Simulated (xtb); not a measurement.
xtb input (GFN2-xTB):

```bash
xtb mol.xyz --gfn 2 --sp --chrg -1 --uhf 0
```
mol.xyz:
```
3

C     -0.00000000    -0.00000000    -0.48944061
C      0.00000000     0.00000000     0.74906153
H     -0.00000000    -0.00000000    -1.55772552
```

Output:

```
           -------------------------------------------------
          |                Calculation Setup                |
           -------------------------------------------------

           -------------------------------------------------
          |                 G F N 2 - x T B                 |
           -------------------------------------------------

        Reference                      10.1021/acs.jctc.8b01176
      * Hamiltonian:
        H0-scaling (s, p, d)           1.850000    2.230000    2.230000
        zeta-weighting                 0.500000
      * Dispersion:
        s8                             2.700000
        a1                             0.520000
        a2                             5.000000
        s9                             5.000000
      * Repulsion:
        kExp                           1.500000    1.000000
        rExp                           1.000000
      * Coulomb:
        alpha                          2.000000
        third order                    shell-resolved
        anisotropic                    true
        a3                             3.000000
        a5                             4.000000
        cn-shift                       1.200000
        cn-exp                         4.000000
        max-rad                        5.000000

          ...................................................
          :                      SETUP                      :
          :.................................................:
          :  # basis functions                   9          :
          :  # atomic orbitals                   9          :
          :  # shells                            5          :
          :  # electrons                        10          :
          :  max. iterations                   250          :
          :  Hamiltonian                  GFN2-xTB          :
          :  restarted?                      false          :
          :  GBSA solvation                  false          :
          :  PC potential                    false          :
          :  electronic temp.          300.0000000     K    :
          :  accuracy                    1.0000000          :
          :  -> integral cutoff          0.2500000E+02      :
          :  -> integral neglect         0.1000000E-07      :
          :  -> SCF convergence          0.1000000E-05 Eh   :
          :  -> wf. convergence          0.1000000E-03 e    :
          :  Broyden damping             0.4000000          :
          :  net charge                         -1          :
          :  unpaired electrons                  0          :
          ...................................................

 iter      E             dE          RMSdq      gap      omega  full diag
   1     -4.8839822 -0.488398E+01  0.117E+01    5.96       0.0  T
   2     -4.8751218  0.886036E-02  0.752E+00    5.76       1.0  T
   3     -4.7733195  0.101802E+00  0.662E+00    6.51       1.0  T
   4     -4.8973035 -0.123984E+00  0.405E-01    6.24       1.0  T
   5     -4.8972905  0.129375E-04  0.270E-01    6.27       1.0  T
   6     -4.8973283 -0.378031E-04  0.116E-01    6.30       1.0  T
   7     -4.8973389 -0.106080E-04  0.375E-02    6.31       1.5  T
   8     -4.8973438 -0.481907E-05  0.561E-03    6.31      10.3  T
   9     -4.8973437  0.594028E-07  0.514E-03    6.31      11.2  T
  10     -4.8973438 -0.619320E-07  0.341E-04    6.31     169.3  T
  11     -4.8973438 -0.395527E-09  0.368E-05    6.31    1569.2  T

   *** convergence criteria satisfied after 11 iterations ***

         #    Occupation            Energy/Eh            Energy/eV
      -------------------------------------------------------------
         1        2.0000           -0.2532017              -6.8900
         2        2.0000           -0.2006935              -5.4611
         3        2.0000           -0.0375027              -1.0205
         4        2.0000           -0.0375027              -1.0205
         5        2.0000           -0.0298433              -0.8121 (HOMO)
         6                          0.2018699               5.4932 (LUMO)
         7                          0.2018699               5.4932
         8                          0.4650586              12.6549
         9                          1.3809191              37.5767
      -------------------------------------------------------------
                  HL-Gap            0.2317133 Eh            6.3052 eV
             Fermi-level            0.0860133 Eh            2.3405 eV

 SCC (total)                   0 d,  0 h,  0 min,  0.001 sec
 SCC setup                      ...        0 min,  0.000 sec (  7.268%)
 Dispersion                     ...        0 min,  0.000 sec (  1.717%)
 classical contributions        ...        0 min,  0.000 sec (  0.839%)
 integral evaluation            ...        0 min,  0.000 sec (  9.900%)
 iterations                     ...        0 min,  0.001 sec ( 59.071%)
 molecular gradient             ...        0 min,  0.000 sec ( 13.747%)
 printout                       ...        0 min,  0.000 sec (  7.000%)

         :::::::::::::::::::::::::::::::::::::::::::::::::::::
         ::                     SUMMARY                     ::
         :::::::::::::::::::::::::::::::::::::::::::::::::::::
         :: total energy              -4.789831703068 Eh    ::
         :: gradient norm              0.050127120910 Eh/a0 ::
         :: HOMO-LUMO gap              6.305238903136 eV    ::
         ::.................................................::
         :: SCC energy                -4.897343762498 Eh    ::
         :: -> isotropic ES            0.174681292338 Eh    ::
         :: -> anisotropic ES          0.009033629066 Eh    ::
         :: -> anisotropic XC          0.006228498355 Eh    ::
         :: -> dispersion             -0.001114885323 Eh    ::
         :: repulsion energy           0.107512059430 Eh    ::
         :: add. restraining           0.000000000000 Eh    ::
         :: total charge              -1.000000000000 e     ::
         :::::::::::::::::::::::::::::::::::::::::::::::::::::

           -------------------------------------------------
          |                Property Printout                |
           -------------------------------------------------

    * Orbital Energies and Occupations

         #    Occupation            Energy/Eh            Energy/eV
      -------------------------------------------------------------
         1        2.0000           -0.2532017              -6.8900
         2        2.0000           -0.2006935              -5.4611
         3        2.0000           -0.0375027              -1.0205
         4        2.0000           -0.0375027              -1.0205
         5        2.0000           -0.0298433              -0.8121 (HOMO)
         6                          0.2018699               5.4932 (LUMO)
         7                          0.2018699               5.4932
         8                          0.4650586              12.6549
         9                          1.3809191              37.5767
      -------------------------------------------------------------
                  HL-Gap            0.2317133 Eh            6.3052 eV
             Fermi-level            0.0860133 Eh            2.3405 eV

     #   Z          covCN         q      C6AA      α(0)
     1   6 C        1.907    -0.249    38.578    10.031
     2   6 C        0.981    -0.536    57.797    12.769
     3   1 H        0.927    -0.215    11.989     5.415

 Mol. C6AA /au·bohr⁶  :        298.353743
 Mol. C8AA /au·bohr⁸  :       7449.899826
 Mol. α(0) /au        :         28.214516

Wiberg/Mayer (AO) data.
largest (>0.10) Wiberg bond orders for each atom

 ---------------------------------------------------------------------------
Note: The following floating-point exceptions are signalling: IEEE_DENORMAL
normal termination of xtb
     #   Z sym  total        # sym  WBO       # sym  WBO       # sym  WBO
 ---------------------------------------------------------------------------
     1   6 C    3.869 --     2 C    2.959     3 H    0.911
     2   6 C    3.002 --     1 C    2.959
     3   1 H    0.954 --     1 C    0.911
 ---------------------------------------------------------------------------

Topologies differ in total number of bonds
Writing topology from bond orders to xtbtopo.mol

molecular dipole:
                 x           y           z       tot (Debye)
 q only:        0.000       0.000       0.104
   full:       -0.000      -0.000      -0.622       1.580
molecular quadrupole (traceless):
                xx          xy          yy          xz          yz          zz
 q only:        1.574       0.000       1.574       0.000       0.000      -3.148
  q+dip:        0.620       0.000       0.620      -0.000       0.000      -1.241
   full:        1.559       0.000       1.559      -0.000       0.000      -3.117

           -------------------------------------------------
          | TOTAL ENERGY               -4.789831703068 Eh   |
          | GRADIENT NORM               0.050127120910 Eh/α |
          | HOMO-LUMO GAP               6.305238903136 eV   |
           -------------------------------------------------

------------------------------------------------------------------------
------------------------------------------------------------------------
 total:
 SCF:
```

It need not be the lowest isomer of its formula. Whether it binds its extra electron was not tested at this geometry.
